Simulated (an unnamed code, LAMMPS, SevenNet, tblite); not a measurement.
How well does each level of theory give the lattice constant a of rock-salt RbCl?

Reference value: 6.532 Å (measured, low temperature, zero-point motion not removed; as tabulated in Doll and Stoll (1998), arXiv:cond-mat/9801031).

Q: What do EIM, IPEA1-xTB, SevenNet-0, LDA, PBE, PBEsol, PBE-D3(BJ), PBE-D4, rVV10, HSE06, PBE0, Hartree–Fock give, and how far is each from the reference?

A: 
| level (code) | value (Å) | difference (%) |
|---|---|---|
| EIM (LAMMPS) | 6.568 | +0.55 |
| IPEA1-xTB (tblite) | 6.110 | -6.46 |
| SevenNet-0 | 6.713 | +2.77 |
| LDA (unnamed code) | 6.377 | -2.37 |
| PBE (unnamed code) | 6.699 | +2.56 |
| PBEsol (unnamed code) | 6.543 | +0.17 |
| PBE-D3(BJ) (unnamed code) | 6.588 | +0.86 |
| PBE-D4 (unnamed code) | 6.629 | +1.48 |
| rVV10 (unnamed code) | 6.543 | +0.17 |
| HSE06 (unnamed code) | 6.659 | +1.94 |
| PBE0 (unnamed code) | 6.655 | +1.88 |
| Hartree–Fock (unnamed code) | 6.881 | +5.34 |

Leaving aside EIM (such potentials are often fitted to it), IPEA1-xTB (doubt noted below): Once the reference is moved by up to 0.33 % (a margin picked here for doubts on the reference and the settings, and for temperature and zero-point motion) and values within 0.10 % count as equal, the nearest can be PBEsol (+0.17 %) or rVV10 (+0.17 %). Among them Hartree–Fock (+5.34 %) misses by most.

The measured value isn't corrected to a static lattice, so vibrations enter the comparison. A static lattice is as a rule a little smaller than the measured one.  IPEA1-xTB: this parameter set was refitted to ionisation energies, not structures. IPEA1-xTB: the run uses a supercell at the zone centre in place of a k mesh. Hartree–Fock: the cell's volume is over a tenth larger than the measured one, in the same rock-salt phase. The method leaves out electron correlation, and with it the dispersion that draws the ions together. Cutoffs and k meshes differ between the levels. The unnamed code's density-functional and Hartree–Fock values are scalar-relativistic unless marked +SOC, with PAW data made under PBE.

Empirical potentials (EIM) are fitted to chosen data: where that held the value shown, agreement is built in, and what lay outside the fit can be far off. Machine-learned potentials (SevenNet-0) are trained on DFT data: a solid inside that data is no test of them.

Differences are worked out from the printed values.

The unnamed code is a first-principles code.
